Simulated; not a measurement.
fcc Pb was calculated with PBEsol+SOC (PAW).

Settings: plane-wave cutoff 520 eV, 20×20×20 k mesh, Fermi–Dirac smearing 0.05 eV, PAW data made under PBE.

Results at a series of volumes:

```tsv
V (Å³/atom)	E − E_lowest (meV/atom)	P (GPa)
28.261	17.15	3.23
28.863	7.32	2.03
29.464	1.76	0.96
30.065	0.00	0.00
30.667	1.64	-0.86
31.268	6.30	-1.62
31.869	13.66	-2.29
```

### Question
Estimate the bulk modulus from the pressures at 29.464 and 30.667 Å³/atom, and compare it with a fit to all energies.

### Answer
B = −V dP/dV. Between V = 29.464 and 30.667 Å³/atom, dP/dV = (-0.86 − (0.96))/(30.667 − 29.464) = -1.51 GPa per Å³/atom; at the midpoint 30.066 Å³/atom this gives B ≈ 45.5 GPa. The third-order Birch–Murnaghan fit gives V0 = 30.065 Å³/atom, B0 = 45.1 GPa, B′ = 4.7, which lies within 1 % of that estimate.

Measured, for comparison: bulk modulus 47 GPa (corrected for temperature and zero-point phonon effects; as tabulated in Levämäki et al. (2014), arXiv:1402.3671); equilibrium volume per atom 29.45 Å³/atom (low-temperature or extrapolated to 0 K; zero-point anharmonic expansion removed; as tabulated in Csonka et al. (2009), arXiv:0903.4037). Computed less measured: bulk modulus -4.0 %, equilibrium volume per atom +2.1 %.

Static lattice: no zero-point or thermal effects.

The program is an electronic-structure code.
